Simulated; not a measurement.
# C₂H₅NS: single points with varied inputs

How do the results and run time of C₂H₅NS respond when the settings are drawn wide?

Program: an electronic-structure code, Gaussian basis. Level of theory: the settings change from run to run. These are calculated values, not measurements.

## 1. The geometry

The structure was relaxed beforehand with PBE0-D4 in a triple-zeta def2 set.

9 atoms, charge 0, spin multiplicity 1.

Atoms are counted from 1 here; the program's logs count them from 0.

Bond lengths: C1–N2 1.460 Å, C1–S4 1.828 Å, C1–H5 1.092 Å, C1–H6 1.096 Å, N2–C3 1.460 Å, N2–H7 1.012 Å, C3–S4 1.828 Å, C3–H8 1.092 Å, C3–H9 1.096 Å. Angles: N2–C1–S4 91.7°, N2–C1–H5 114.2°, N2–C1–H6 115.0°, S4–C1–H5 113.8°, S4–C1–H6 111.7°, H5–C1–H6 109.6°, C1–N2–C3 98.6°, C1–N2–H7 113.9°, C3–N2–H7 113.9°, N2–C3–S4 91.7°, N2–C3–H8 114.2°, N2–C3–H9 115.0°, S4–C3–H8 113.8°, S4–C3–H9 111.7°, H8–C3–H9 109.6°, C1–S4–C3 74.5°.

## 2. PBE0/aug-cc-pVTZ

Options: the search for lower states set to light.

The input, in.yaml:

```yaml
crystal:
  periodic: [false, false, false]
  atoms:
    - {symbol: C, position_ang: [-0.318109, 0.852849, -0.640963]}
    - {symbol: N, position_ang: [0.807831, 0.047992, -0.176036]}
    - {symbol: C, position_ang: [0.058575, -0.992605, 0.522150]}
    - {symbol: S, position_ang: [-1.496761, -0.503282, -0.304355]}
    - {symbol: H, position_ang: [-0.261078, 1.134823, -1.694409]}
    - {symbol: H, position_ang: [-0.536027, 1.739914, -0.034460]}
    - {symbol: H, position_ang: [1.457002, 0.552283, 0.413857]}
    - {symbol: H, position_ang: [0.380671, -2.009240, 0.287163]}
    - {symbol: H, position_ang: [-0.003502, -0.869035, 1.609852]}
basis:
  gaussian: {orbitals: aug-cc-pVTZ}
hamiltonian: {xc: {name: PBE0}}
scf: {lower_state_search: light}
output: {forces: true}
```

Run with:

```sh
dft run in.yaml --threads 2 --pin off --events-out ev --progress --plain --max-ram 4352MiB
```

The program printed, shortened:

```text
Functional definition: PBE0
  name "PBE0"
  cite "Adamo & Barone, J. Chem. Phys. 110, 6158 (1999) doi:10.1063/1.478522"
  cite "Perdew, Burke & Ernzerhof, Phys. Rev. Lett. 77, 3865 (1996) doi:10.1103/PhysRevLett.77.3865"
  parent pbe
[...]
1279 factors; their error is unknown
[...]
mean field -14473.50136247 eV, -531.8913645791 hartree, gradient 2.7e-5 eV, S^2 0.000000; 0 other end points of the search recorded, 0 dependent functions left out
[...]
reference -14473.50140679 eV, -531.8913662080 hartree; 20, 20 occupied and 283, 283 virtual orbitals, 1279 factors
Total energy: -14473.50140679 eV, -531.8913662080 hartree
Atom 0 at    -0.318109     0.852849    -0.640963 Å, force     0.032290     0.128843    -0.049536 eV/Å
Atom 1 at     0.807831     0.047992    -0.176036 Å, force     0.059167     0.031955     0.031540 eV/Å
Atom 2 at     0.058575    -0.992605     0.522150 Å, force     0.075832    -0.084478     0.084911 eV/Å
Atom 3 at    -1.496761    -0.503282    -0.304355 Å, force    -0.150315    -0.049645    -0.030088 eV/Å
Atom 4 at    -0.261078     1.134823    -1.694409 Å, force    -0.001690    -0.011978     0.033526 eV/Å
Atom 5 at    -0.536027     1.739914    -0.034460 Å, force     0.009844    -0.031596    -0.012463 eV/Å
Atom 6 at     1.457002     0.552283     0.413857 Å, force    -0.016678    -0.020857    -0.027692 eV/Å
Atom 7 at     0.380671    -2.009240     0.287163 Å, force    -0.010986     0.033561     0.004824 eV/Å
Atom 8 at    -0.003502    -0.869035     1.609852 Å, force     0.002538     0.004196    -0.035022 eV/Å
Dipole moment:     0.246113     0.216553     0.263887 e Å
```

It took 11 s on 2 threads of Intel Xeon Platinum 8488C, shared host; peak memory 0.97 GiB.

Largest force 0.161 eV/Å, dipole 2.02 D.

## 3. revPBE/def2-SVP

This run has unrestricted orbitals, a grid of angular degree 11.

Changes to in.yaml since step 2:

```diff
@@ -13,5 +13,5 @@
 basis:
-  gaussian: {orbitals: aug-cc-pVTZ}
-hamiltonian: {xc: {name: PBE0}}
-scf: {lower_state_search: light}
+  gaussian: {orbitals: def2-SVP, final_grid: {core_spheres: 5, valence_spheres: 4, degree: 11}}
+magnetization: {spin_polarized: true, initial_magnetization: 0}
+hamiltonian: {xc: {name: revPBE}}
 output: {forces: true}
```

The command is unchanged.

The program printed, shortened:

```text
Functional definition: revPBE
  name "revPBE"
  cite "Zhang & Yang, Phys. Rev. Lett. 80, 890 (1998) doi:10.1103/PhysRevLett.80.890"
  cite "Perdew, Burke & Ernzerhof, Phys. Rev. Lett. 77, 3865 (1996) doi:10.1103/PhysRevLett.77.3865"
[...]
983 factors; their error is unknown
[...]
mean field -14470.41786032 eV, -531.7780479654 hartree, gradient 6.4e-6 eV, S^2 0.000000; 0 other end points of the search recorded, 0 dependent functions left out
[...]
reference -14470.41788800 eV, -531.7780489825 hartree; 20, 20 occupied and 65, 65 virtual orbitals, 983 factors
Total energy: -14470.41788800 eV, -531.7780489825 hartree
Atom 0 at    -0.318109     0.852849    -0.640963 Å, force     0.390095    -0.270000    -0.024132 eV/Å
Atom 1 at     0.807831     0.047992    -0.176036 Å, force    -0.003660    -0.120504    -0.190012 eV/Å
Atom 2 at     0.058575    -0.992605     0.522150 Å, force     0.295218     0.194824    -0.317091 eV/Å
Atom 3 at    -1.496761    -0.503282    -0.304355 Å, force    -0.990916    -0.229964    -0.043956 eV/Å
Atom 4 at    -0.261078     1.134823    -1.694409 Å, force    -0.044382     0.318884    -0.701311 eV/Å
Atom 5 at    -0.536027     1.739914    -0.034460 Å, force    -0.243706     0.591948     0.292124 eV/Å
Atom 6 at     1.457002     0.552283     0.413857 Å, force     0.537174     0.310198     0.318207 eV/Å
Atom 7 at     0.380671    -2.009240     0.287163 Å, force     0.174061    -0.751317    -0.026807 eV/Å
Atom 8 at    -0.003502    -0.869035     1.609852 Å, force    -0.113885    -0.044069     0.692978 eV/Å
Dipole moment:     0.230563     0.204665     0.250062 e Å
```

Run time: 0.8 s. Hardware: 2 threads of Intel Xeon Platinum 8488C, shared host.

Largest force 1.018 eV/Å, dipole 1.91 D, ⟨S²⟩ 0.000.

## 4. BHLYP/cc-pVTZ

Options: atoms shaken by 0.03 Å, a point charge of 2.00 e beside it, D4 dispersion, high accuracy.

The input, in.yaml:

```yaml
crystal:
  periodic: [false, false, false]
  atoms:
    - {symbol: C, position_ang: [-0.316305, 0.919812, -0.706873]}
    - {symbol: N, position_ang: [0.796471, 0.017539, -0.219591]}
    - {symbol: C, position_ang: [0.044087, -0.991875, 0.482705]}
    - {symbol: S, position_ang: [-1.444010, -0.495791, -0.284617]}
    - {symbol: H, position_ang: [-0.253690, 1.105349, -1.723126]}
    - {symbol: H, position_ang: [-0.482705, 1.774238, -0.043612]}
    - {symbol: H, position_ang: [1.438458, 0.569448, 0.424058]}
    - {symbol: H, position_ang: [0.369723, -2.017139, 0.238298]}
    - {symbol: H, position_ang: [-0.028043, -0.842448, 1.611517]}
basis:
  gaussian: {orbitals: cc-pVTZ, point_charges: [{charge: 2.00, position_ang: [4.990, 0.393, 0.197]}]}
hamiltonian: {xc: {name: BHLYP}, dispersion: d4}
accuracy: high
output: {forces: true}
```

Launched as before.

The program printed, shortened:

```text
Functional definition: BHLYP
  name "BHLYP"
  cite "Becke, J. Chem. Phys. 98, 1372 (1993) doi:10.1063/1.464304"
  cite "Becke, Phys. Rev. A 38, 3098 (1988) doi:10.1103/PhysRevA.38.3098"
  cite "Lee, Yang & Parr, Phys. Rev. B 37, 785 (1988) doi:10.1103/PhysRevB.37.785"
[...]
3494 factors; integrals over basis functions are off by at most 4.0e-9 eV
[...]
mean field -14478.88847005 eV, -532.0893371311 hartree, gradient 4.3e-8 eV, S^2 0.000000; 0 other end points of the search recorded, 0 dependent functions left out
[...]
reference -14478.88849692 eV, -532.0893381186 hartree; 20, 20 occupied and 174, 174 virtual orbitals, 3494 factors
Total energy: -14479.09244329 eV, -532.0968330096 hartree
Atom 0 at    -0.316305     0.919812    -0.706873 Å, force     0.125460    -2.099985     2.872892 eV/Å
Atom 1 at     0.796471     0.017539    -0.219591 Å, force     2.397964     2.493704     0.532175 eV/Å
Atom 2 at     0.044087    -0.991875     0.482705 Å, force     0.697931    -0.787438     2.083763 eV/Å
Atom 3 at    -1.444010    -0.495791    -0.284617 Å, force    -1.892230     0.734265    -1.149388 eV/Å
Atom 4 at    -0.253690     1.105349    -1.723126 Å, force     0.023586     0.673376    -1.529024 eV/Å
Atom 5 at    -0.482705     1.774238    -0.043612 Å, force     0.037909    -0.181492    -0.637654 eV/Å
Atom 6 at     1.438458     0.569448     0.424058 Å, force    -1.272883    -0.972929    -0.886418 eV/Å
Atom 7 at     0.369723    -2.017139     0.238298 Å, force    -0.248610     0.593435     0.359964 eV/Å
Atom 8 at    -0.028043    -0.842448     1.611517 Å, force     0.394282    -0.359845    -1.513939 eV/Å
Dipole moment:    -0.313124     0.173151     0.165232 e Å
```

Run time: 21 s. Hardware: 2 threads of Intel Xeon Platinum 8488C, shared host; peak memory 1.1 GiB.

Largest force 3.561 eV/Å, dipole 1.89 D.

## 5. r2SCAN/6-31G*

Options: rVV10 dispersion, high accuracy.

The input, in.yaml:

```yaml
crystal:
  periodic: [false, false, false]
  atoms:
    - {symbol: C, position_ang: [-0.318109, 0.852849, -0.640963]}
    - {symbol: N, position_ang: [0.807831, 0.047992, -0.176036]}
    - {symbol: C, position_ang: [0.058575, -0.992605, 0.522150]}
    - {symbol: S, position_ang: [-1.496761, -0.503282, -0.304355]}
    - {symbol: H, position_ang: [-0.261078, 1.134823, -1.694409]}
    - {symbol: H, position_ang: [-0.536027, 1.739914, -0.034460]}
    - {symbol: H, position_ang: [1.457002, 0.552283, 0.413857]}
    - {symbol: H, position_ang: [0.380671, -2.009240, 0.287163]}
    - {symbol: H, position_ang: [-0.003502, -0.869035, 1.609852]}
basis:
  gaussian: {orbitals: "6-31G*"}
hamiltonian: {xc: {name: r2SCAN}, dispersion: rvv10}
accuracy: high
```

The command is unchanged.

The program printed, shortened:

```text
Functional definition: r2SCAN+rVV10
  name "r2SCAN+rVV10"
  cite "Furness, Kaplan, Ning, Perdew & Sun, J. Phys. Chem. Lett. 11, 8208 (2020) doi:10.1021/acs.jpclett.0c02405"
  cite "Furness, Kaplan, Ning, Perdew & Sun, J. Phys. Chem. Lett. 11, 9248 (2020) doi:10.1021/acs.jpclett.0c03077"
  cite "Vydrov & Van Voorhis, J. Chem. Phys. 133, 244103 (2010) doi:10.1063/1.3521275"
  cite "Sabatini, Gorni & de Gironcoli, Phys. Rev. B 87, 041108(R) (2013) doi:10.1103/PhysRevB.87.041108"
  cite "Ning et al., Phys. Rev. B 106, 075422 (2022) doi:10.1103/PhysRevB.106.075422"
  parent "r2scan"
[...]
1753 factors; integrals over basis functions are off by at most 3.6e-9 eV
[...]
mean field -14474.41659722 eV, -531.9249988358 hartree, gradient 7.5e-8 eV, S^2 0.000000; 0 other end points of the search recorded, 0 dependent functions left out
reference -14474.41659772 eV, -531.9249988544 hartree; 20, 20 occupied and 54, 54 virtual orbitals, 1753 factors
Total energy: -14474.41659772 eV, -531.9249988544 hartree
```

It took 13 s on 2 threads of Intel Xeon Platinum 8488C, shared host.

## 6. r2SCAN50/ANO-RCC-VTZP

Changes to in.yaml since step 5:

```diff
@@ -13,4 +13,3 @@
 basis:
-  gaussian: {orbitals: "6-31G*"}
-hamiltonian: {xc: {name: r2SCAN}, dispersion: rvv10}
-accuracy: high
+  gaussian: {orbitals: ANO-RCC-VTZP}
+hamiltonian: {xc: {name: r2SCAN50}}
```

The command is unchanged.

The program printed, shortened:

```text
Functional definition: r2SCAN50
  name "r2SCAN50"
  cite "Bursch, Neugebauer, Ehlert & Grimme, J. Chem. Phys. 156, 134105 (2022) doi:10.1063/5.0086040"
  cite "Furness, Kaplan, Ning, Perdew & Sun, J. Phys. Chem. Lett. 11, 8208 (2020) doi:10.1021/acs.jpclett.0c02405"
  cite "Furness, Kaplan, Ning, Perdew & Sun, J. Phys. Chem. Lett. 11, 9248 (2020) doi:10.1021/acs.jpclett.0c03077"
  parent r2scan
[...]
1483 factors; their error is unknown
[...]
mean field -14509.06078633 eV, -533.1981493031 hartree, gradient 5.2e-5 eV, S^2 0.000000; 0 other end points of the search recorded, 0 dependent functions left out
reference -14509.06079900 eV, -533.1981497685 hartree; 20, 20 occupied and 174, 174 virtual orbitals, 1483 factors
Total energy: -14509.06079900 eV, -533.1981497685 hartree
Relativity: scalar
```

Wall time 7.5 s (2 threads of Intel Xeon Platinum 8488C, shared host).

## 7. PBE/x2c-TZVPPall

This run has a point charge of 0.50 e beside it, D3(BJ) with three-body dispersion.

Changes to in.yaml since step 6:

```diff
@@ -13,3 +13,3 @@
 basis:
-  gaussian: {orbitals: ANO-RCC-VTZP}
-hamiltonian: {xc: {name: r2SCAN50}}
+  gaussian: {orbitals: x2c-TZVPPall, point_charges: [{charge: 0.50, position_ang: [6.350, 0.954, -0.069]}]}
+hamiltonian: {xc: {name: PBE}, dispersion: d3bjatm}
```

Same command.

The program printed:

```text
Functional definition: PBE
  name "PBE"
  cite "Perdew, Burke & Ernzerhof, Phys. Rev. Lett. 77, 3865 (1996) doi:10.1103/PhysRevLett.77.3865"
  parent pbe
  parameter kappa = 0.804
  parameter beta = 0.06672455060314922
  exchange = pbe_x(kappa = kappa, mu = beta*pi^2/3)
  correlation = pbe_c(beta = beta)
1102 factors; their error is unknown
mean field evaluation 1: about -14491.1215 eV, gradient 7.4e1 eV
mean field evaluation 2: about -14412.0733 eV, gradient 1.7e2 eV
mean field evaluation 4: about -14503.1736 eV, gradient 1.4e1 eV
mean field evaluation 8: about -14503.5779 eV, gradient 5.8e-2 eV
mean field evaluation 16: about -14503.5378 eV, gradient 2.1e-4 eV
mean field -14503.53776891 eV, -532.9951821564 hartree, gradient 3.5e-5 eV, S^2 0.000000; 0 other end points of the search recorded, 0 dependent functions left out
reference -14503.53780700 eV, -532.9951835564 hartree; 20, 20 occupied and 185, 185 virtual orbitals, 1102 factors
Total energy: -14503.72574939 eV, -533.0020903118 hartree
Relativity: scalar
```

It took 2.8 s on 2 threads of Intel Xeon Platinum 8488C, shared host.

## 8. HSE06/def2-TZVPD

Set apart from the defaults: a point charge of 0.50 e beside it, D3(BJ) with three-body dispersion.

Changes to in.yaml since step 7:

```diff
@@ -13,3 +13,4 @@
 basis:
-  gaussian: {orbitals: x2c-TZVPPall, point_charges: [{charge: 0.50, position_ang: [6.350, 0.954, -0.069]}]}
-hamiltonian: {xc: {name: PBE}, dispersion: d3bjatm}
+  gaussian: {orbitals: def2-TZVPD, point_charges: [{charge: 0.50, position_ang: [4.471, 0.835, -0.854]}]}
+hamiltonian: {xc: {name: HSE06}, dispersion: d3bjatm}
+output: {forces: true}
```

Launched as before.

The program printed, shortened:

```text
Functional definition: HSE06
  name "HSE06"
  cite "Heyd, Scuseria & Ernzerhof, J. Chem. Phys. 118, 8207 (2003) doi:10.1063/1.1564060"
  cite "Krukau, Vydrov, Izmaylov & Scuseria, J. Chem. Phys. 125, 224106 (2006) doi:10.1063/1.2404663"
  cite "Heyd & Scuseria, J. Chem. Phys. 120, 7274 (2004) doi:10.1063/1.1668634"
  cite "Ernzerhof & Perdew, J. Chem. Phys. 109, 3313 (1998) doi:10.1063/1.476928"
  cite "Perdew, Burke & Ernzerhof, Phys. Rev. Lett. 77, 3865 (1996) doi:10.1103/PhysRevLett.77.3865"
  parent pbe
[...]
  # The whole range is PBE's own exchange, as in plane waves. The composition of these papers is wPBEh.
[...]
1097 factors; their error is unknown
145 factors; integrals over basis functions are off by at most 4.3e-6 eV
[...]
Total energy: -14473.14757040 eV, -531.8783629603 hartree
Atom 0 at    -0.318109     0.852849    -0.640963 Å, force    -0.119359     0.093500    -0.069122 eV/Å
Atom 1 at     0.807831     0.047992    -0.176036 Å, force     0.283478     0.024674    -0.109218 eV/Å
Atom 2 at     0.058575    -0.992605     0.522150 Å, force    -0.059248    -0.152581     0.075410 eV/Å
Atom 3 at    -1.496761    -0.503282    -0.304355 Å, force     0.037579     0.005441    -0.016479 eV/Å
Atom 4 at    -0.261078     1.134823    -1.694409 Å, force    -0.009541    -0.002949     0.006026 eV/Å
Atom 5 at    -0.536027     1.739914    -0.034460 Å, force     0.024675    -0.017527     0.007627 eV/Å
Atom 6 at     1.457002     0.552283     0.413857 Å, force    -0.126542     0.058476     0.169070 eV/Å
Atom 7 at     0.380671    -2.009240     0.287163 Å, force    -0.007932     0.012555     0.003127 eV/Å
Atom 8 at    -0.003502    -0.869035     1.609852 Å, force     0.020134     0.022454    -0.023824 eV/Å
Dipole moment:     0.077109     0.177491     0.280603 e Å
```

Wall time 7 s (2 threads of Intel Xeon Platinum 8488C, shared host); peak memory 0.5 GiB.

Largest force 0.305 eV/Å, dipole 1.64 D.

## 9. wB97X-V/def2-mTZVPP

This run has unrestricted orbitals.

Changes to in.yaml since step 8:

```diff
@@ -13,4 +13,5 @@
 basis:
-  gaussian: {orbitals: def2-TZVPD, point_charges: [{charge: 0.50, position_ang: [4.471, 0.835, -0.854]}]}
-hamiltonian: {xc: {name: HSE06}, dispersion: d3bjatm}
+  gaussian: {orbitals: def2-mTZVPP}
+magnetization: {spin_polarized: true, initial_magnetization: 0}
+hamiltonian: {xc: {name: wB97X-V}}
 output: {forces: true}
```

The command is unchanged.

The program printed, shortened:

```text
Functional definition: wB97X-V
  name "wB97X-V"
  cite "Mardirossian & Head-Gordon, Phys. Chem. Chem. Phys. 16, 9904 (2014) doi:10.1039/C3CP54374A"
  cite "Becke, J. Chem. Phys. 107, 8554 (1997) doi:10.1063/1.475007"
  cite "Vydrov & Van Voorhis, J. Chem. Phys. 133, 244103 (2010) doi:10.1063/1.3521275"
[...]
      + integral(e_c_pw_opposite_spin*poly(b97_u_opposite, cos0, cos1)) + vv10(b, c)
1048 factors; integrals over basis functions are off by at most 1.3e-3 eV
254 factors; integrals over basis functions are off by at most 6.8e-6 eV
[...]
mean field -14478.36679565 eV, -532.0701659506 hartree, gradient 6.7e-5 eV, S^2 0.000000; 0 other end points of the search recorded, 0 dependent functions left out
[...]
reference -14478.36679422 eV, -532.0701658982 hartree; 20, 20 occupied and 94, 94 virtual orbitals, 1048 factors
Total energy: -14478.36679422 eV, -532.0701658982 hartree
Atom 0 at    -0.318109     0.852849    -0.640963 Å, force    -0.144116     0.326451    -0.143725 eV/Å
Atom 1 at     0.807831     0.047992    -0.176036 Å, force     0.424441     0.028703    -0.091918 eV/Å
Atom 2 at     0.058575    -0.992605     0.522150 Å, force    -0.017452    -0.294099     0.247382 eV/Å
Atom 3 at    -1.496761    -0.503282    -0.304355 Å, force    -0.401003    -0.118459    -0.058085 eV/Å
Atom 4 at    -0.261078     1.134823    -1.694409 Å, force     0.022478     0.004233    -0.052008 eV/Å
Atom 5 at    -0.536027     1.739914    -0.034460 Å, force     0.024700     0.014432     0.034997 eV/Å
Atom 6 at     1.457002     0.552283     0.413857 Å, force     0.038167     0.047535     0.063061 eV/Å
Atom 7 at     0.380671    -2.009240     0.287163 Å, force     0.031677    -0.040835    -0.023604 eV/Å
Atom 8 at    -0.003502    -0.869035     1.609852 Å, force     0.021107     0.032039     0.023901 eV/Å
Dipole moment:     0.247455     0.221332     0.271036 e Å
```

It took 9.5 s on 2 threads of Intel Xeon Platinum 8488C, shared host.

Largest force 0.435 eV/Å, dipole 2.06 D, ⟨S²⟩ 0.000.

## 10. BHLYP/def2-SVP

Options: atoms shaken by 0.08 Å, a grid of angular degree 23, a point charge of 0.50 e beside it.

The input, in.yaml:

```yaml
crystal:
  periodic: [false, false, false]
  atoms:
    - {symbol: C, position_ang: [-0.337043, 0.820995, -0.669750]}
    - {symbol: N, position_ang: [0.648689, 0.035966, -0.145703]}
    - {symbol: C, position_ang: [0.055790, -1.056357, 0.524372]}
    - {symbol: S, position_ang: [-1.661927, -0.570837, -0.460872]}
    - {symbol: H, position_ang: [-0.164922, 1.379038, -1.524310]}
    - {symbol: H, position_ang: [-0.476379, 1.668880, -0.070497]}
    - {symbol: H, position_ang: [1.533511, 0.522876, 0.286777]}
    - {symbol: H, position_ang: [0.319441, -1.963751, 0.304647]}
    - {symbol: H, position_ang: [-0.082473, -0.875149, 1.764213]}
basis:
  gaussian: {orbitals: def2-SVP, final_grid: {core_spheres: 8, valence_spheres: 7, degree: 23}, point_charges: [{charge: 0.50, position_ang: [4.801, -0.244, -0.323]}]}
hamiltonian: {xc: {name: BHLYP}}
```

Same command.

The program printed:

```text
Functional definition: BHLYP
  name "BHLYP"
  cite "Becke, J. Chem. Phys. 98, 1372 (1993) doi:10.1063/1.464304"
  cite "Becke, Phys. Rev. A 38, 3098 (1988) doi:10.1103/PhysRevA.38.3098"
  cite "Lee, Yang & Parr, Phys. Rev. B 37, 785 (1988) doi:10.1103/PhysRevB.37.785"
  parameter a = 0.5
  exchange = (1 - a)*b88_x + a*exact_x
  correlation = lyp_c
1056 factors; their error is unknown
mean field evaluation 1: about -14465.6591 eV, gradient 3.8e1 eV
mean field evaluation 2: about -14464.9751 eV, gradient 4.1e1 eV
mean field evaluation 4: about -14468.9746 eV, gradient 1.1e0 eV
mean field evaluation 8: about -14469.1169 eV, gradient 4.6e-2 eV
mean field -14469.11688230 eV, -531.7302379050 hartree, gradient 6.4e-5 eV, S^2 0.000000; 0 other end points of the search recorded, 0 dependent functions left out
reference -14469.11706638 eV, -531.7302446698 hartree; 20, 20 occupied and 65, 65 virtual orbitals, 1056 factors
Total energy: -14469.11706638 eV, -531.7302446698 hartree
```

It took 0.95 s on 2 threads of Intel Xeon Platinum 8488C, shared host.

## 11. All runs side by side

```
                level  charge  multiplicity               geometry  functions  energy (eV)    time
     PBE0/aug-cc-pVTZ       0             1                relaxed        303   -14473.501    11 s
      revPBE/def2-SVP       0             1                relaxed         85   -14470.418   0.8 s
        BHLYP/cc-pVTZ       0             1   shaken, point charge        194   -14479.092    21 s
        r2SCAN/6-31G*       0             1                relaxed         74   -14474.417    13 s
r2SCAN50/ANO-RCC-VTZP       0             1                relaxed        194   -14509.061   7.5 s
     PBE/x2c-TZVPPall       0             1  relaxed, point charge        205   -14503.726   2.8 s
     HSE06/def2-TZVPD       0             1  relaxed, point charge        202   -14473.148     7 s
  wB97X-V/def2-mTZVPP       0             1                relaxed        114   -14478.367   9.5 s
       BHLYP/def2-SVP       0             1   shaken, point charge         85   -14469.117  0.95 s
```

## 12. Outcome

| quantity | value |
| --- | --- |
| runs | 9 |
| quickest | revPBE/def2-SVP, 0.8 s |
| slowest | BHLYP/cc-pVTZ, 21 s |
| spread of total energies, same state and geometry | 38.6 eV |
| dipole, same state and geometry | 1.91 to 2.06 D |

In words: Run time spans a factor of 26, from revPBE/def2-SVP to BHLYP/cc-pVTZ. The jobs differ in tasks and options as well as level. Total energies at one charge and spin differ by 39 eV between levels, so only differences within one level mean anything. Some of these runs are scalar-relativistic and others not, which shifts the totals of all-electron atoms past neon by eV; core potentials, where a basis has them, take the core out of the total altogether. At the PBE0-D4/def2-TZVP geometry and in the same state, runs without warnings or point charges leave forces up to 1.02 eV/Å (revPBE/def2-SVP). At that geometry and state the dipole changes by 8 % between the lowest and highest value.
